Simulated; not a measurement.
**NH− (doublet): correlated methods under varied settings**

Aim: run NH− (doublet) at one geometry under a spread of methods and options, and see what each costs and gives.

The runs use an electronic-structure code, Gaussian basis; the settings change from run to run.

13 further runs of the same task are left out: 1 that didn't finish, 12 set aside as unsound or not needed.

**1. What is computed**

The geometry is a PBE0/def2-TZVP stationary point (not a proven minimum) of the parent state, kept for this charge and spin.

2 atoms, charge -1, spin multiplicity 2.

Atoms are counted from 1 here; the program's logs count them from 0.

Bond lengths: N1–H2 1.039 Å.

**2. CISDT/STO-3G**

in.yaml

```yaml
crystal:
  periodic: [false, false, false]
  atoms:
    - {symbol: N, position_ang: [0.000000, 0.000000, 0.000000]}
    - {symbol: H, position_ang: [0.000000, 0.000000, 1.038535]}
basis:
  gaussian: {orbitals: STO-3G, point_charges: [{charge: 0.50, position_ang: [4.250, -0.472, -0.983]}]}
total_charge: -1
magnetization: {spin_polarized: false, initial_magnetization: 1}
correlation: {active_space: {ras: {orbitals: [3, 1, 1], electrons: 7, max_holes: 3, max_particles: 3}, fixed_orbitals: true}}
```

Run with:

```sh
$ dft run in.yaml --threads 1 --pin off --events-out ev --progress --plain --max-ram 2393MiB
```

The log of the run:

```text
Functional definition: HF
  name "HF"
  cite "Fock, Z. Phys. 61, 126 (1930) doi:10.1007/BF01340294"
  parent pbe
  exchange = exact_x
  correlation = 0
71 factors; integrals over basis functions are off by at most 1.4e-5 eV
mean field evaluation 1: about -1469.4653 eV, gradient 9.5e0 eV
mean field evaluation 2: about -1469.4834 eV, gradient 9.6e0 eV
mean field evaluation 4: about -1469.8473 eV, gradient 8.9e-2 eV
mean field evaluation 8: about -1469.8470 eV, gradient 8.4e-4 eV
mean field evaluation 16: about -1469.8450 eV, gradient 2.6e-2 eV
mean field evaluation 32: about -1469.8238 eV, gradient 1.4e-2 eV
mean field -1469.84699305 eV, -54.0158806965 hartree, gradient 1.0e-8 eV, S^2 0.750000; 5 other end points of the search recorded, 0 dependent functions left out
reference -1469.84699305 eV, -54.0158806965 hartree; 5, 4 occupied and 1, 2 virtual orbitals, 71 factors
state -1470.47038051 eV, -54.0387897632 hartree
Total energy: -1470.47038051 eV, -54.0387897632 hartree
```

Wall time 0.06 s (1 thread of Arm Neoverse V2, shared host).

From the report: 50 determinants.

**3. CISD/aug-cc-pVDZ**

in.yaml

```yaml
crystal:
  periodic: [false, false, false]
  atoms:
    - {symbol: N, position_ang: [0.000000, 0.000000, 0.000000]}
    - {symbol: H, position_ang: [0.000000, 0.000000, 1.038535]}
basis:
  gaussian: {orbitals: aug-cc-pVDZ}
total_charge: -1
magnetization: {spin_polarized: false, initial_magnetization: 1}
correlation: {active_space: {ras: {orbitals: [3, 1, 27], electrons: 7, max_holes: 2, max_particles: 2}, fixed_orbitals: true}}
scf: {lower_state_search: off}
```

Same command.

The log of the run:

```text
Functional definition: HF
  name "HF"
  cite "Fock, Z. Phys. 61, 126 (1930) doi:10.1007/BF01340294"
  parent pbe
  exchange = exact_x
  correlation = 0
these checks for a lower state are left out or cut short: stability, starts, cluster_reference, orbital_swaps, neighbouring_geometries, increment
315 factors; integrals over basis functions are off by at most 9.0e-4 eV
mean field evaluation 1: about -1492.1521 eV, gradient 2.3e1 eV
mean field evaluation 2: about -1492.1523 eV, gradient 2.3e1 eV
mean field evaluation 4: about -1494.2267 eV, gradient 2.5e0 eV
mean field evaluation 8: about -1494.2561 eV, gradient 8.3e-4 eV
mean field -1494.25608908 eV, -54.9128984304 hartree, gradient 1.0e-6 eV, S^2 0.750000; 0 other end points of the search recorded, 0 dependent functions left out
reference -1494.25608908 eV, -54.9128984304 hartree; 5, 4 occupied and 27, 28 virtual orbitals, 315 factors
state -1499.14418106 eV, -55.0925324974 hartree
Total energy: -1499.14418106 eV, -55.0925324974 hartree
Checks for a lower state left out: stability, starts, cluster_reference, orbital_swaps, neighbouring_geometries, increment
```

Run time: 0.6 s. Hardware: 1 thread of Arm Neoverse V2, shared host.

From the report: 4,910 determinants.

**4. CCSD(T) on ROHF/6-31G***

in.yaml

```yaml
crystal:
  periodic: [false, false, false]
  atoms:
    - {symbol: N, position_ang: [0.000000, 0.000000, 0.000000]}
    - {symbol: H, position_ang: [0.000000, 0.000000, 1.038535]}
basis:
  gaussian: {orbitals: "6-31G*"}
total_charge: -1
magnetization: {spin_polarized: false, initial_magnetization: 1}
correlation: {method: ccsd_t, electrons: all}
scf: {omitted_lower_state_checks: [cluster_reference]}
```

Same command.

The log of the run:

```text
Functional definition: HF
  name "HF"
  cite "Fock, Z. Phys. 61, 126 (1930) doi:10.1007/BF01340294"
  parent pbe
  exchange = exact_x
  correlation = 0
these checks for a lower state are left out or cut short: cluster_reference
168 factors; integrals over basis functions are off by at most 8.9e-4 eV
mean field evaluation 1: about -1492.1042 eV, gradient 1.4e1 eV
mean field evaluation 2: about -1492.1050 eV, gradient 1.4e1 eV
mean field evaluation 4: about -1492.7609 eV, gradient 9.8e-1 eV
mean field evaluation 8: about -1492.7651 eV, gradient 3.3e-6 eV
mean field evaluation 16: about -1492.7642 eV, gradient 4.4e-1 eV
mean field -1492.76509782 eV, -54.8581055123 hartree, gradient 9.2e-6 eV, S^2 0.750000; 2 other end points of the search recorded, 0 dependent functions left out
reference -1492.76509782 eV, -54.8581055123 hartree; 5, 4 occupied and 12, 13 virtual orbitals, 168 factors
second order -3.74220228 eV of doubles, -0.06571087 eV of singles
cycle   1  -4.11886952 eV  change   -3.1e-1 eV  update   3.4e-2
cycle   2  -4.22289501 eV  change   -1.0e-1 eV  update   1.2e-2
cycle   3  -4.23293842 eV  change   -1.0e-2 eV  update   3.4e-3
cycle   4  -4.23286925 eV  change    6.9e-5 eV  update   1.3e-3
cycle   5  -4.23303080 eV  change   -1.6e-4 eV  update   5.4e-4
cycle   6  -4.23312970 eV  change   -9.9e-5 eV  update   1.9e-4
cycle   7  -4.23313064 eV  change   -9.4e-7 eV  update   7.7e-5
cycle   8  -4.23313203 eV  change   -1.4e-6 eV  update   2.6e-5
cycle   9  -4.23313180 eV  change    2.3e-7 eV  update   6.1e-6
perturbative correction -0.04844820 eV, -0.0017804387 hartree
Total energy: -1497.04667782 eV, -55.0154506753 hartree
Checks for a lower state left out: cluster_reference
```

Run time: 0.21 s. Hardware: 1 thread of Arm Neoverse V2, shared host.

From the report: correlation -4.2816 eV; T1 0.010; largest double amplitude 0.06.

**5. CCSD on UHF/aug-cc-pVDZ**

in.yaml

```yaml
crystal:
  periodic: [false, false, false]
  atoms:
    - {symbol: N, position_ang: [0.000000, 0.000000, 0.000000]}
    - {symbol: H, position_ang: [0.000000, 0.000000, 1.038535]}
basis:
  gaussian: {orbitals: aug-cc-pVDZ}
total_charge: -1
magnetization: {spin_polarized: true, initial_magnetization: 1}
correlation: {method: ccsd, electrons: outside_noble_gas}
```

Launched as before.

The log of the run:

```text
Functional definition: HF
  name "HF"
  cite "Fock, Z. Phys. 61, 126 (1930) doi:10.1007/BF01340294"
  parent pbe
  exchange = exact_x
  correlation = 0
315 factors; integrals over basis functions are off by at most 9.0e-4 eV
mean field evaluation 1: about -1489.2217 eV, gradient 2.7e1 eV
mean field evaluation 2: about -1489.2114 eV, gradient 2.7e1 eV
mean field evaluation 4: about -1494.0517 eV, gradient 7.8e0 eV
mean field evaluation 8: about -1494.3838 eV, gradient 2.6e-1 eV
mean field evaluation 16: about -1489.7825 eV, gradient 3.1e1 eV
mean field evaluation 32: about -1490.4204 eV, gradient 1.2e1 eV
mean field evaluation 64: about -1492.0042 eV, gradient 6.2e-2 eV
mean field evaluation 96: about -1494.0056 eV, gradient 1.9e-6 eV
mean field evaluation 128: about -1489.3123 eV, gradient 8.3e0 eV
mean field evaluation 160: about -1494.3865 eV, gradient 1.8e-2 eV
mean field evaluation 192: about -1482.3404 eV, gradient 1.5e1 eV
mean field evaluation 224: about -1490.7543 eV, gradient 3.2e-2 eV
mean field evaluation 256: about -1494.0056 eV, gradient 2.7e-3 eV
mean field evaluation 288: about -1489.1825 eV, gradient 1.2e1 eV
mean field evaluation 320: about -1491.6357 eV, gradient 1.9e0 eV
mean field evaluation 352: about -1494.3865 eV, gradient 4.0e-3 eV
mean field evaluation 384: about -1494.3865 eV, gradient 7.9e-4 eV
mean field evaluation 416: about -1493.8473 eV, gradient 2.9e-1 eV
mean field evaluation 448: about -1494.0056 eV, gradient 2.1e-2 eV
mean field evaluation 480: about -1492.0042 eV, gradient 4.0e-4 eV
mean field evaluation 512: about -1491.9990 eV, gradient 3.4e-1 eV
mean field evaluation 544: about -1491.5470 eV, gradient 3.3e0 eV
mean field evaluation 576: about -1489.6921 eV, gradient 5.5e-1 eV
mean field evaluation 608: about -1491.0273 eV, gradient 3.3e0 eV
mean field evaluation 640: about -1494.3865 eV, gradient 6.6e-4 eV
mean field evaluation 672: about -1493.7735 eV, gradient 3.4e0 eV
mean field evaluation 704: about -1490.7543 eV, gradient 2.7e-3 eV
mean field evaluation 736: about -1490.5837 eV, gradient 2.4e-3 eV
a density is far from that of the atoms, so the factors are made again for it
325 factors; integrals over basis functions are off by at most 8.7e-4 eV
mean field evaluation 768: about -1494.3851 eV, gradient 2.5e-1 eV
mean field evaluation 800: about -1494.0056 eV, gradient 1.5e-6 eV
mean field evaluation 832: about -1494.2653 eV, gradient 4.4e0 eV
mean field evaluation 864: about -1492.9167 eV, gradient 1.8e1 eV
mean field evaluation 896: about -1482.5729 eV, gradient 1.5e1 eV
mean field evaluation 928: about -1493.9580 eV, gradient 2.6e0 eV
mean field evaluation 960: about -1490.7543 eV, gradient 1.9e-3 eV
mean field evaluation 992: about -1482.1824 eV, gradient 8.7e0 eV
mean field evaluation 1024: about -1489.1672 eV, gradient 1.1e0 eV
mean field evaluation 1056: about -1494.3756 eV, gradient 4.1e-1 eV
mean field evaluation 1088: about -1494.3864 eV, gradient 5.6e-2 eV
mean field evaluation 1120: about -1494.0056 eV, gradient 1.3e-2 eV
mean field evaluation 1152: about -1493.1437 eV, gradient 1.2e1 eV
mean field evaluation 1184: about -1491.9971 eV, gradient 3.6e-1 eV
mean field evaluation 1216: about -1492.0042 eV, gradient 5.6e-3 eV
mean field evaluation 1248: about -1491.4426 eV, gradient 8.9e-3 eV
mean field evaluation 1280: about -1489.7518 eV, gradient 1.4e-3 eV
mean field evaluation 1312: about -1490.6591 eV, gradient 1.5e-2 eV
mean field evaluation 1344: about -1494.3824 eV, gradient 1.9e-1 eV
mean field evaluation 1376: about -1494.8288 eV, gradient 1.2e-1 eV
mean field evaluation 1408: about -1490.6933 eV, gradient 3.9e-1 eV
mean field evaluation 1440: about -1490.5705 eV, gradient 1.2e-1 eV
mean field -1494.82952836 eV, -54.9339719353 hartree, gradient 1.6e-6 eV, S^2 1.766164; 12 other end points of the search recorded, 0 dependent functions left out
determinant -1494.82952836 eV, -54.9339719353 hartree, with singles and doubles -1498.48291109 eV, -55.0682312745 hartree
determinant -1494.38653587 eV, -54.9176922615 hartree, with singles and doubles -1499.38064243 eV, -55.1012222927 hartree
determinant -1494.00556214 eV, -54.9036917352 hartree, with singles and doubles -1497.93828155 eV, -55.0482165079 hartree
determinant -1492.00422996 eV, -54.8301441342 hartree, with singles and doubles -1496.39966627 eV, -54.9916734392 hartree
determinant -1491.44259285 eV, -54.8095043511 hartree, with no singles and doubles
determinant -1494.82952836 eV, -54.9339719353 hartree, with singles and doubles -1498.50516230 eV, -55.0690489913 hartree
determinant -1494.00556214 eV, -54.9036917352 hartree, with singles and doubles -1497.91934366 eV, -55.0475205535 hartree
determinant -1492.00422996 eV, -54.8301441342 hartree, with singles and doubles -1496.40207555 eV, -54.9917619786 hartree
determinant -1494.82952836 eV, -54.9339719353 hartree, with singles and doubles -1498.50700575 eV, -55.0691167370 hartree
determinant -1494.38653587 eV, -54.9176922615 hartree, with singles and doubles -1499.38370834 eV, -55.1013349625 hartree
mean field evaluation 1472: about -1494.3865 eV, gradient 1.4e-6 eV
1 core orbitals not correlated: weight in the atoms' cores, before any rotation towards them, 1.000 or more for the frozen orbitals, at most 0.000 for the correlated occupied ones
reference -1494.38653587 eV, -54.9176922615 hartree; 4, 3 occupied and 27, 28 virtual orbitals, 325 factors
second order -4.57580215 eV of doubles, -0.00000000 eV of singles
cycle   1  -4.99717131 eV  change    1.2e-6 eV  update   1.4e-6
Total energy: -1499.38370718 eV, -55.1013349199 hartree
```

Run time: 2.1 s. Hardware: 1 thread of Arm Neoverse V2, shared host.

From the report: ⟨S²⟩ of the determinant 0.795 (pure doublet: 0.75); correlation -4.9972 eV; T1 0.028; largest double amplitude 0.07.

(Continued in part 2 of 2.)
